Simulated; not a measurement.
# SiN (doublet): inputs that go wrong at distance Si1–N2 = 2.842 Å

3 inputs are run for SiN (doublet) as typed; the log has to tell whether the result can be used and what must change.

Program: an electronic-structure code, Gaussian basis. Level of theory: the settings change from run to run. These are calculated values, not measurements.

28 further runs of the same task are left out: 6 for a known fault of the program, 13 that didn't finish, 9 set aside as unsound or not needed.

### Step 1. The system

The geometry derives from a PBE0/def2-TZVP stationary point (not a proven minimum). One bond is set to the value named and the two fragments are kept rigid.

2 atoms, charge 0, spin multiplicity 2.

Atoms are counted from 1 here; the program's logs count them from 0.

No contacts short enough for the rule that draws bonds.

### Step 2. Attempt 1

File in.yaml:

```yaml
crystal:
  periodic: [false, false, false]
  atoms:
    - {symbol: Si, position_ang: [0.000000, 0.000000, 0.000000]}
    - {symbol: N, position_ang: [0.000000, 0.000000, 2.842000]}
basis:
  gaussian: {orbitals: 6-31G}
magnetization: {spin_polarized: false, initial_magnetization: 1}
hamiltonian: {xc: {name: r2SCAN}}
correlation: {method: ccsdt_q_b, electrons: outside_noble_gas}
output: {forces: true}
```

Run with:

```
$ dft run in.yaml --threads 1 --pin off --events-out ev --progress --plain --max-ram 2393MiB
```

Log:

```text
Functional definition: r2SCAN
  name "r2SCAN"
  cite "Furness, Kaplan, Ning, Perdew & Sun, J. Phys. Chem. Lett. 11, 8208 (2020) doi:10.1021/acs.jpclett.0c02405"
  cite "Furness, Kaplan, Ning, Perdew & Sun, J. Phys. Chem. Lett. 11, 9248 (2020) doi:10.1021/acs.jpclett.0c03077"
  parent r2scan
  parameter k0 = 0.174
  parameter k1 = 0.065
  parameter a1 = 4.9479
  exchange = r2scan_x(k0 = k0, k1 = k1, a1 = a1)
  correlation = r2scan_c
453 factors; integrals over basis functions are off by at most 3.0e-8 eV
mean field evaluation 1: about -9334.5831 eV, gradient 6.6e1 eV
mean field evaluation 2: about -9334.5840 eV, gradient 6.6e1 eV
mean field evaluation 4: about -9292.2492 eV, gradient 1.0e2 eV
mean field evaluation 8: about -9356.1940 eV, gradient 1.0e0 eV
mean field evaluation 16: about -9354.0719 eV, gradient 1.3e1 eV
mean field evaluation 32: about -9352.3518 eV, gradient 2.5e0 eV
mean field evaluation 64: about -9354.6851 eV, gradient 3.1e-3 eV
mean field evaluation 96: about -9344.2613 eV, gradient 4.2e1 eV
mean field evaluation 128: about -9353.8884 eV, gradient 3.2e0 eV
mean field evaluation 160: about -9356.2050 eV, gradient 4.6e-2 eV
mean field evaluation 192: about -9338.8362 eV, gradient 3.3e1 eV
mean field -9356.20505510 eV, -343.8341939114 hartree, gradient 5.6e-6 eV, S^2 0.750000; 14 other end points of the search recorded, 0 dependent functions left out
mean field evaluation 224: about -9339.2153 eV, gradient 1.8e-1 eV
unrestricted determinant -9339.28752048 eV, -343.2124859812 hartree, S^2 2.7384
6 core orbitals not correlated: weight in the atoms' cores, before any rotation towards them, 1.000 or more for the frozen orbitals, at most 0.000 for the correlated occupied ones
reference -9332.18528859 eV, -342.9514837734 hartree; 5, 4 occupied and 11, 12 virtual orbitals, 453 factors
second order -9.59154283 eV of doubles, -0.44759629 eV of singles
cycle   1  -6.13979644 eV  change   -2.4e-1 eV  update   1.3e-1
cycle   2  -6.89300694 eV  change   -7.5e-1 eV  update   8.8e-2
cycle   3  -7.10630966 eV  change   -2.1e-1 eV  update   6.7e-2
cycle   4  -7.33898117 eV  change   -2.3e-1 eV  update   6.1e-2
cycle   5  -7.48171181 eV  change   -1.4e-1 eV  update   5.7e-2
cycle   6  -7.61907576 eV  change   -1.4e-1 eV  update   5.5e-2
cycle   7  -7.73659784 eV  change   -1.2e-1 eV  update   5.4e-2
cycle   8  -7.85005291 eV  change   -1.1e-1 eV  update   5.2e-2
cycle   9  -7.95689973 eV  change   -1.1e-1 eV  update   5.0e-2
cycle  10  -9.38597671 eV  change    -1.4e0 eV  update   4.8e-2
cycle  11  -8.39699486 eV  change    9.9e-1 eV  update   4.7e-2
cycle  12  -8.24084125 eV  change    1.6e-1 eV  update   3.3e-2
cycle  13  -8.41281707 eV  change   -1.7e-1 eV  update   3.6e-2
cycle  14  -8.67414794 eV  change   -2.6e-1 eV  update   3.1e-2
cycle  15  -8.81536729 eV  change   -1.4e-1 eV  update   1.9e-2
cycle  16  -9.01548273 eV  change   -2.0e-1 eV  update   1.1e-2
cycle  17  -9.22562034 eV  change   -2.1e-1 eV  update   6.7e-3
cycle  18  -9.02065151 eV  change    2.0e-1 eV  update   1.6e-2
cycle  19  -9.01845515 eV  change    2.2e-3 eV  update   6.1e-3
cycle  20  -9.03894584 eV  change   -2.0e-2 eV  update   5.9e-3
cycle  21  -9.03557047 eV  change    3.4e-3 eV  update   6.3e-3
cycle  22  -9.03216148 eV  change    3.4e-3 eV  update   6.2e-3
cycle  23  -8.99532500 eV  change    3.7e-2 eV  update   6.1e-3
cycle  24  -9.00470445 eV  change   -9.4e-3 eV  update   5.7e-3
cycle  25  -9.00145813 eV  change    3.2e-3 eV  update   5.8e-3
cycle  26  -8.99104738 eV  change    1.0e-2 eV  update   5.7e-3
cycle  27  -8.99316768 eV  change   -2.1e-3 eV  update   5.7e-3
cycle  28  -8.98654954 eV  change    6.6e-3 eV  update   5.7e-3
cycle  29  -8.98410298 eV  change    2.4e-3 eV  update   5.7e-3
cycle  30  -8.99748886 eV  change   -1.3e-2 eV  update   5.6e-3
cycle  31  -8.98182853 eV  change    1.6e-2 eV  update   5.8e-3
cycle  32  -9.00198444 eV  change   -2.0e-2 eV  update   5.8e-3
cycle  33  -9.02514143 eV  change   -2.3e-2 eV  update   6.0e-3
cycle  34  -9.00556585 eV  change    2.0e-2 eV  update   6.4e-3
cycle  35  -9.01658363 eV  change   -1.1e-2 eV  update   6.1e-3
cycle  36  -9.16470617 eV  change   -1.5e-1 eV  update   8.4e-3
cycle  37  -9.72627745 eV  change   -5.6e-1 eV  update   1.3e-2
cycle  38  -9.74970273 eV  change   -2.3e-2 eV  update   5.0e-2
cycle  39  -9.37804908 eV  change    3.7e-1 eV  update   5.1e-2
cycle  40  -9.36702832 eV  change    1.1e-2 eV  update   2.2e-2
cycle  41  -9.25945977 eV  change    1.1e-1 eV  update   1.8e-2
cycle  42  -9.24422920 eV  change    1.5e-2 eV  update   1.4e-2
cycle  43  -9.24490631 eV  change   -6.8e-4 eV  update   1.3e-2
cycle  44  -9.23904587 eV  change    5.9e-3 eV  update   1.3e-2
cycle  45  -9.21693575 eV  change    2.2e-2 eV  update   1.3e-2
cycle  46  -9.15981180 eV  change    5.7e-2 eV  update   1.2e-2
cycle  47  -9.06720711 eV  change    9.3e-2 eV  update   1.0e-2
cycle  48  -9.08580651 eV  change   -1.9e-2 eV  update   8.7e-3
cycle  49  -9.02888285 eV  change    5.7e-2 eV  update   1.1e-2
cycle  50  -9.00007266 eV  change    2.9e-2 eV  update   7.7e-3
cycle  51  -9.07477614 eV  change   -7.5e-2 eV  update   5.7e-3
cycle  52  -9.02097963 eV  change    5.4e-2 eV  update   1.1e-2
cycle  53  -9.00048839 eV  change    2.0e-2 eV  update   8.6e-3
cycle  54  -8.96808770 eV  change    3.2e-2 eV  update   7.0e-3
cycle  55  -8.92823281 eV  change    4.0e-2 eV  update   5.8e-3
cycle  56  -9.03857703 eV  change   -1.1e-1 eV  update   4.9e-3
cycle  57  -8.98714934 eV  change    5.1e-2 eV  update   7.2e-3
cycle  58  -8.99265897 eV  change   -5.5e-3 eV  update   4.8e-3
cycle  59  -8.96884386 eV  change    2.4e-2 eV  update   4.9e-3
cycle  60  -8.94427815 eV  change    2.5e-2 eV  update   4.2e-3
cycle  61  -8.96995462 eV  change   -2.6e-2 eV  update   4.8e-3
cycle  62  -8.99199427 eV  change   -2.2e-2 eV  update   5.0e-3
cycle  63  -8.98439023 eV  change    7.6e-3 eV  update   6.0e-3
cycle  64  -8.97981599 eV  change    4.6e-3 eV  update   6.8e-3
cycle  65  -8.98625228 eV  change   -6.4e-3 eV  update   8.4e-3
cycle  66  -8.96960921 eV  change    1.7e-2 eV  update   8.3e-3
cycle  67  -9.00014301 eV  change   -3.1e-2 eV  update   6.9e-3
cycle  68  -8.99007888 eV  change    1.0e-2 eV  update   7.4e-3
cycle  69  -8.98875169 eV  change    1.3e-3 eV  update   6.9e-3
cycle  70  -8.97978551 eV  change    9.0e-3 eV  update   6.7e-3
cycle  71  -9.00835781 eV  change   -2.9e-2 eV  update   7.1e-3
cycle  72  -8.98835454 eV  change    2.0e-2 eV  update   6.9e-3
cycle  73  -8.99909529 eV  change   -1.1e-2 eV  update   7.9e-3
cycle  74  -9.91564424 eV  change   -9.2e-1 eV  update   7.4e-3
cycle  75  -9.40023344 eV  change    5.2e-1 eV  update   7.6e-2
cycle  76  -9.38607379 eV  change    1.4e-2 eV  update   3.1e-2
cycle  77  -9.26029066 eV  change    1.3e-1 eV  update   2.3e-2
cycle  78  -9.23494805 eV  change    2.5e-2 eV  update   1.5e-2
cycle  79  -9.23695019 eV  change   -2.0e-3 eV  update   1.3e-2
cycle  80  -9.24700206 eV  change   -1.0e-2 eV  update   1.2e-2
cycle  81  -9.25021576 eV  change   -3.2e-3 eV  update   1.2e-2
cycle  82  -9.23712252 eV  change    1.3e-2 eV  update   1.2e-2
cycle  83  -9.18612832 eV  change    5.1e-2 eV  update   1.2e-2
cycle  84  -9.14517438 eV  change    4.1e-2 eV  update   1.1e-2
cycle  85  -9.11386170 eV  change    3.1e-2 eV  update   9.4e-3
cycle  86  -9.09710572 eV  change    1.7e-2 eV  update   8.1e-3
cycle  87  -9.08576922 eV  change    1.1e-2 eV  update   7.0e-3
cycle  88  -9.08223279 eV  change    3.5e-3 eV  update   6.1e-3
cycle  89  -9.06381814 eV  change    1.8e-2 eV  update   7.6e-3
cycle  90  -9.05848508 eV  change    5.3e-3 eV  update   5.5e-3
cycle  91  -9.04402518 eV  change    1.4e-2 eV  update   5.9e-3
cycle  92  -9.02345778 eV  change    2.1e-2 eV  update   5.6e-3
cycle  93  -9.00988439 eV  change    1.4e-2 eV  update   5.8e-3
cycle  94  -9.00504206 eV  change    4.8e-3 eV  update   6.0e-3
cycle  95  -8.99230024 eV  change    1.3e-2 eV  update   5.8e-3
cycle  96  -8.98202334 eV  change    1.0e-2 eV  update   7.3e-3
cycle  97  -8.98106219 eV  change    9.6e-4 eV  update   6.4e-3
cycle  98  -8.97368039 eV  change    7.4e-3 eV  update   6.4e-3
cycle  99  -8.96554185 eV  change    8.1e-3 eV  update   6.0e-3
cycle 100  -8.94981055 eV  change    1.6e-2 eV  update   4.9e-3
cycle 101  -8.95750800 eV  change   -7.7e-3 eV  update   5.3e-3
cycle 102  -8.95938087 eV  change   -1.9e-3 eV  update   4.0e-3
cycle 103  -8.96106150 eV  change   -1.7e-3 eV  update   4.0e-3
cycle 104  -8.96289368 eV  change   -1.8e-3 eV  update   4.3e-3
cycle 105  -8.97314292 eV  change   -1.0e-2 eV  update   3.6e-3
cycle 106  -8.98459219 eV  change   -1.1e-2 eV  update   3.8e-3
cycle 107  -8.97118723 eV  change    1.3e-2 eV  update   3.7e-3
cycle 108  -8.96283173 eV  change    8.4e-3 eV  update   5.5e-3
cycle 109  -8.96589727 eV  change   -3.1e-3 eV  update   3.5e-3
cycle 110  -8.96630496 eV  change   -4.1e-4 eV  update   3.6e-3
cycle 111  -8.97411043 eV  change   -7.8e-3 eV  update   3.8e-3
cycle 112  -8.96508355 eV  change    9.0e-3 eV  update   3.7e-3
cycle 113  -8.96988664 eV  change   -4.8e-3 eV  update   3.3e-3
cycle 114  -8.97309469 eV  change   -3.2e-3 eV  update   3.4e-3
cycle 115  -8.96451071 eV  change    8.6e-3 eV  update   3.4e-3
cycle 116  -8.97696133 eV  change   -1.2e-2 eV  update   3.8e-3
cycle 117  -8.98673396 eV  change   -9.8e-3 eV  update   4.5e-3
cycle 118  -8.98298880 eV  change    3.7e-3 eV  update   6.6e-3
cycle 119  -8.97351842 eV  change    9.5e-3 eV  update   5.4e-3
cycle 120  -8.96263013 eV  change    1.1e-2 eV  update   4.6e-3
cycle 121  -8.97285381 eV  change   -1.0e-2 eV  update   3.2e-3
cycle 122  -8.98701243 eV  change   -1.4e-2 eV  update   3.3e-3
cycle 123  -8.96921458 eV  change    1.8e-2 eV  update   3.6e-3
cycle 124  -8.96271445 eV  change    6.5e-3 eV  update   4.4e-3
cycle 125  -8.96624189 eV  change   -3.5e-3 eV  update   3.3e-3
cycle 126  -8.96413796 eV  change    2.1e-3 eV  update   4.2e-3
cycle 127  -8.97249697 eV  change   -8.4e-3 eV  update   3.9e-3
cycle 128  -8.93881948 eV  change    3.4e-2 eV  update   4.3e-3
cycle 129  -8.95276813 eV  change   -1.4e-2 eV  update   3.9e-3
cycle 130  -8.95605305 eV  change   -3.3e-3 eV  update   4.5e-3
cycle 131  -8.96935230 eV  change   -1.3e-2 eV  update   6.9e-3
cycle 132  -9.05202931 eV  change   -8.3e-2 eV  update   8.8e-3
cycle 133  -9.07843032 eV  change   -2.6e-2 eV  update   1.7e-2
cycle 134  -9.18652720 eV  change   -1.1e-1 eV  update   1.6e-2
cycle 135  -9.11524075 eV  change    7.1e-2 eV  update   2.1e-2
cycle 136  -9.19197876 eV  change   -7.7e-2 eV  update   1.6e-2
cycle 137  -9.22384757 eV  change   -3.2e-2 eV  update   2.6e-2
cycle 138  -9.21361270 eV  change    1.0e-2 eV  update   3.3e-2
cycle 139  -9.21587401 eV  change   -2.3e-3 eV  update   2.9e-2
cycle 140  -9.20099210 eV  change    1.5e-2 eV  update   2.8e-2
cycle 141  -9.48019003 eV  change   -2.8e-1 eV  update   2.5e-2
cycle 142  -9.39926432 eV  change    8.1e-2 eV  update   3.6e-2
cycle 143  -10.55819731 eV  change    -1.2e0 eV  update   3.0e-2
cycle 144  -9.73605844 eV  change    8.2e-1 eV  update   1.1e-1
cycle 145  -9.68948505 eV  change    4.7e-2 eV  update   4.0e-2
cycle 146  -9.47732238 eV  change    2.1e-1 eV  update   3.0e-2
cycle 147  -9.43313170 eV  change    4.4e-2 eV  update   2.0e-2
cycle 148  -9.42955887 eV  change    3.6e-3 eV  update   1.7e-2
cycle 149  -9.44834418 eV  change   -1.9e-2 eV  update   1.6e-2
cycle 150  -9.45557719 eV  change   -7.2e-3 eV  update   1.6e-2
cycle 151  -9.44721857 eV  change    8.4e-3 eV  update   1.6e-2
cycle 152  -9.34251116 eV  change    1.0e-1 eV  update   1.6e-2
cycle 153  -9.23023461 eV  change    1.1e-1 eV  update   1.5e-2
cycle 154  -9.14642894 eV  change    8.4e-2 eV  update   1.3e-2
cycle 155  -9.14529223 eV  change    1.1e-3 eV  update   1.1e-2
cycle 156  -9.08518663 eV  change    6.0e-2 eV  update   1.3e-2
cycle 157  -9.12697306 eV  change   -4.2e-2 eV  update   9.5e-3
cycle 158  -9.10350021 eV  change    2.3e-2 eV  update   1.1e-2
cycle 159  -9.06370302 eV  change    4.0e-2 eV  update   1.1e-2
cycle 160  -9.02833373 eV  change    3.5e-2 eV  update   7.4e-3
cycle 161  -9.05766455 eV  change   -2.9e-2 eV  update   5.6e-3
cycle 162  -9.03634141 eV  change    2.1e-2 eV  update   7.0e-3
cycle 163  -9.04081903 eV  change   -4.5e-3 eV  update   5.6e-3
cycle 164  -9.04120795 eV  change   -3.9e-4 eV  update   5.9e-3
cycle 165  -9.04972642 eV  change   -8.5e-3 eV  update   5.8e-3
cycle 166  -9.02238880 eV  change    2.7e-2 eV  update   6.0e-3
cycle 167  -9.03203234 eV  change   -9.6e-3 eV  update   4.7e-3
cycle 168  -9.02756572 eV  change    4.5e-3 eV  update   4.4e-3
cycle 169  -9.02403190 eV  change    3.5e-3 eV  update   4.4e-3
cycle 170  -9.01590470 eV  change    8.1e-3 eV  update   4.3e-3
cycle 171  -8.98832300 eV  change    2.8e-2 eV  update   4.3e-3
cycle 172  -8.96910461 eV  change    1.9e-2 eV  update   4.0e-3
cycle 173  -9.01140554 eV  change   -4.2e-2 eV  update   4.7e-3
cycle 174  -9.00608065 eV  change    5.3e-3 eV  update   6.8e-3
cycle 175  -8.99315025 eV  change    1.3e-2 eV  update   8.6e-3
cycle 176  -9.04142288 eV  change   -4.8e-2 eV  update   1.0e-2
cycle 177  -9.08856603 eV  change   -4.7e-2 eV  update   1.2e-2
cycle 178  -9.03998780 eV  change    4.9e-2 eV  update   1.2e-2
cycle 179  -9.17544392 eV  change   -1.4e-1 eV  update   1.4e-2
cycle 180  -9.16919651 eV  change    6.2e-3 eV  update   3.1e-2
cycle 181  -9.11986069 eV  change    4.9e-2 eV  update   3.0e-2
cycle 182  -9.15919380 eV  change   -3.9e-2 eV  update   2.0e-2
cycle 183  -9.33267437 eV  change   -1.7e-1 eV  update   2.4e-2
cycle 184  -8.86131668 eV  change    4.7e-1 eV  update   5.1e-2
cycle 185  -8.96310772 eV  change   -1.0e-1 eV  update   1.8e-2
cycle 186  -8.90660215 eV  change    5.7e-2 eV  update   1.4e-2
cycle 187  -8.89315533 eV  change    1.3e-2 eV  update   9.1e-3
cycle 188  -8.90096306 eV  change   -7.8e-3 eV  update   7.1e-3
cycle 189  -8.90679810 eV  change   -5.8e-3 eV  update   6.5e-3
cycle 190  -8.90664753 eV  change    1.5e-4 eV  update   6.5e-3
cycle 191  -8.90718803 eV  change   -5.4e-4 eV  update   6.5e-3
cycle 192  -8.90712245 eV  change    6.6e-5 eV  update   6.5e-3
cycle 193  -8.90719023 eV  change   -6.8e-5 eV  update   6.5e-3
cycle 194  -8.91668320 eV  change   -9.5e-3 eV  update   6.5e-3
cycle 195  -8.91888978 eV  change   -2.2e-3 eV  update   6.5e-3
cycle 196  -8.96267741 eV  change   -4.4e-2 eV  update   6.4e-3
cycle 197  -8.96165409 eV  change    1.0e-3 eV  update   6.8e-3
cycle 198  -8.96459407 eV  change   -2.9e-3 eV  update   6.8e-3
cycle 199  -8.96357424 eV  change    1.0e-3 eV  update   6.9e-3
cycle 200  -8.96346674 eV  change    1.1e-4 eV  update   7.1e-3
cycle 201  -8.96542470 eV  change   -2.0e-3 eV  update   7.2e-3
cycle 202  -8.98945696 eV  change   -2.4e-2 eV  update   6.7e-3
cycle 203  -8.95056053 eV  change    3.9e-2 eV  update   7.1e-3
cycle 204  -9.20084124 eV  change   -2.5e-1 eV  update   6.8e-3
cycle 205  -9.00522575 eV  change    2.0e-1 eV  update   3.6e-2
cycle 206  -9.09174587 eV  change   -8.7e-2 eV  update   9.7e-3
cycle 207  -9.34723708 eV  change   -2.6e-1 eV  update   1.5e-2
cycle 208  -9.28862314 eV  change    5.9e-2 eV  update   2.9e-2
cycle 209  -9.33156679 eV  change   -4.3e-2 eV  update   2.5e-2
cycle 210  -9.33823752 eV  change   -6.7e-3 eV  update   2.6e-2
cycle 211  -9.31421194 eV  change    2.4e-2 eV  update   2.7e-2
cycle 212  -9.39205867 eV  change   -7.8e-2 eV  update   2.5e-2
cycle 213  -9.31904566 eV  change    7.3e-2 eV  update   3.0e-2
cycle 214  -9.66229674 eV  change   -3.4e-1 eV  update   2.8e-2
cycle 215  -8.85601611 eV  change    8.1e-1 eV  update   8.1e-2
cycle 216  -9.00904328 eV  change   -1.5e-1 eV  update   2.8e-2
cycle 217  -8.85058811 eV  change    1.6e-1 eV  update   2.1e-2
cycle 218  -8.83501497 eV  change    1.6e-2 eV  update   1.4e-2
cycle 219  -8.85197535 eV  change   -1.7e-2 eV  update   1.1e-2
cycle 220  -8.85726870 eV  change   -5.3e-3 eV  update   1.1e-2
cycle 221  -8.86253694 eV  change   -5.3e-3 eV  update   1.0e-2
cycle 222  -8.86385662 eV  change   -1.3e-3 eV  update   1.0e-2
cycle 223  -8.88328940 eV  change   -1.9e-2 eV  update   1.0e-2
cycle 224  -8.90946626 eV  change   -2.6e-2 eV  update   9.8e-3
cycle 225  -8.91514766 eV  change   -5.7e-3 eV  update   1.0e-2
cycle 226  -8.92405213 eV  change   -8.9e-3 eV  update   9.9e-3
cycle 227  -8.96155769 eV  change   -3.8e-2 eV  update   9.5e-3
cycle 228  -8.96536775 eV  change   -3.8e-3 eV  update   9.8e-3
cycle 229  -8.99161133 eV  change   -2.6e-2 eV  update   9.5e-3
cycle 230  -8.98587767 eV  change    5.7e-3 eV  update   9.8e-3
cycle 231  -9.08107223 eV  change   -9.5e-2 eV  update   9.3e-3
cycle 232  -9.05694282 eV  change    2.4e-2 eV  update   1.3e-2
cycle 233  -9.02221085 eV  change    3.5e-2 eV  update   1.1e-2
cycle 234  -8.91074282 eV  change    1.1e-1 eV  update   9.6e-3
cycle 235  -8.94989265 eV  change   -3.9e-2 eV  update   7.9e-3
cycle 236  -8.96401023 eV  change   -1.4e-2 eV  update   7.6e-3
cycle 237  -9.00760288 eV  change   -4.4e-2 eV  update   7.2e-3
cycle 238  -9.02685741 eV  change   -1.9e-2 eV  update   1.2e-2
cycle 239  -9.18413332 eV  change   -1.6e-1 eV  update   1.2e-2
cycle 240  -9.18045135 eV  change    3.7e-3 eV  update   2.0e-2
cycle 241  -9.17151798 eV  change    8.9e-3 eV  update   2.0e-2
cycle 242  -9.20393513 eV  change   -3.2e-2 eV  update   1.9e-2
cycle 243  -9.18787098 eV  change    1.6e-2 eV  update   2.1e-2
cycle 244  -9.17985899 eV  change    8.0e-3 eV  update   2.0e-2
cycle 245  -9.21330640 eV  change   -3.3e-2 eV  update   2.1e-2
cycle 246  -9.21122079 eV  change    2.1e-3 eV  update   2.6e-2
cycle 247  -9.34834332 eV  change   -1.4e-1 eV  update   2.6e-2
cycle 248  -9.25520895 eV  change    9.3e-2 eV  update   4.6e-2
cycle 249  -9.26414958 eV  change   -8.9e-3 eV  update   2.7e-2
cycle 250  -9.29085879 eV  change   -2.7e-2 eV  update   2.7e-2
cycle 251  -9.45881870 eV  change   -1.7e-1 eV  update   2.7e-2
cycle 252  -9.45867896 eV  change    1.4e-4 eV  update   3.4e-2
cycle 253  -9.32152632 eV  change    1.4e-1 eV  update   3.5e-2
cycle 254  -9.28472778 eV  change    3.7e-2 eV  update   3.7e-2
cycle 255  -9.44114961 eV  change   -1.6e-1 eV  update   2.7e-2
cycle 256  -10.27817783 eV  change   -8.4e-1 eV  update   3.3e-2
cycle 257  -9.65226208 eV  change    6.3e-1 eV  update   8.0e-2
cycle 258  -9.61079265 eV  change    4.1e-2 eV  update   3.2e-2
cycle 259  -9.42995158 eV  change    1.8e-1 eV  update   2.5e-2
cycle 260  -9.40566371 eV  change    2.4e-2 eV  update   1.8e-2
cycle 261  -9.40925221 eV  change   -3.6e-3 eV  update   1.7e-2
cycle 262  -9.42485506 eV  change   -1.6e-2 eV  update   1.6e-2
cycle 263  -9.42192155 eV  change    2.9e-3 eV  update   1.6e-2
cycle 264  -9.38558975 eV  change    3.6e-2 eV  update   1.6e-2
cycle 265  -9.24939108 eV  change    1.4e-1 eV  update   1.6e-2
cycle 266  -9.08760954 eV  change    1.6e-1 eV  update   1.3e-2
cycle 267  -9.12683127 eV  change   -3.9e-2 eV  update   1.4e-2
cycle 268  -8.99530168 eV  change    1.3e-1 eV  update   1.3e-2
cycle 269  -9.08346816 eV  change   -8.8e-2 eV  update   9.6e-3
cycle 270  -9.10606454 eV  change   -2.3e-2 eV  update   1.0e-2
cycle 271  -9.06169556 eV  change    4.4e-2 eV  update   1.5e-2
cycle 272  -9.02670586 eV  change    3.5e-2 eV  update   1.2e-2
cycle 273  -9.11021317 eV  change   -8.4e-2 eV  update   8.1e-3
cycle 274  -9.04423668 eV  change    6.6e-2 eV  update   1.4e-2
cycle 275  -9.04677045 eV  change   -2.5e-3 eV  update   7.3e-3
cycle 276  -9.00501732 eV  change    4.2e-2 eV  update   6.9e-3
cycle 277  -9.00633165 eV  change   -1.3e-3 eV  update   4.1e-3
cycle 278  -8.99248088 eV  change    1.4e-2 eV  update   4.2e-3
cycle 279  -8.99332095 eV  change   -8.4e-4 eV  update   4.0e-3
cycle 280  -8.99301072 eV  change    3.1e-4 eV  update   3.9e-3
cycle 281  -8.98651423 eV  change    6.5e-3 eV  update   3.9e-3
cycle 282  -8.97936264 eV  change    7.2e-3 eV  update   3.8e-3
cycle 283  -8.96871785 eV  change    1.1e-2 eV  update   3.8e-3
cycle 284  -8.96032751 eV  change    8.4e-3 eV  update   3.6e-3
cycle 285  -8.98047208 eV  change   -2.0e-2 eV  update   3.8e-3
cycle 286  -8.99147153 eV  change   -1.1e-2 eV  update   4.8e-3
cycle 287  -9.00580134 eV  change   -1.4e-2 eV  update   8.9e-3
cycle 288  -8.99539273 eV  change    1.0e-2 eV  update   9.1e-3
cycle 289  -8.97959373 eV  change    1.6e-2 eV  update   9.3e-3
cycle 290  -8.97721568 eV  change    2.4e-3 eV  update   7.1e-3
cycle 291  -8.98134242 eV  change   -4.1e-3 eV  update   6.6e-3
cycle 292  -8.99188824 eV  change   -1.1e-2 eV  update   8.1e-3
cycle 293  -8.98537202 eV  change    6.5e-3 eV  update   4.8e-3
cycle 294  -8.96151613 eV  change    2.4e-2 eV  update   4.4e-3
cycle 295  -9.13413192 eV  change   -1.7e-1 eV  update   3.9e-3
cycle 296  -9.29960517 eV  change   -1.7e-1 eV  update   2.8e-2
cycle 297  -9.14579982 eV  change    1.5e-1 eV  update   4.9e-2
cycle 298  -9.11511655 eV  change    3.1e-2 eV  update   2.9e-2
cycle 299  -9.23684749 eV  change   -1.2e-1 eV  update   2.4e-2
Error: not converged in 300 cycles: update norm 4.112e-2, energy change -6.244e-3 eV, smallest ratio of the change in the update to the step in singles and doubles: 1.9e-3
```


Diagnosis: The run did not converge. It says: «not converged in 300 cycles: update norm 4.112e-2, energy change -6.244e-3 eV, smallest ratio of the change in the update to the step in singles and doubles: 1.9e-3». 

(Continued in part 2 of 2.)
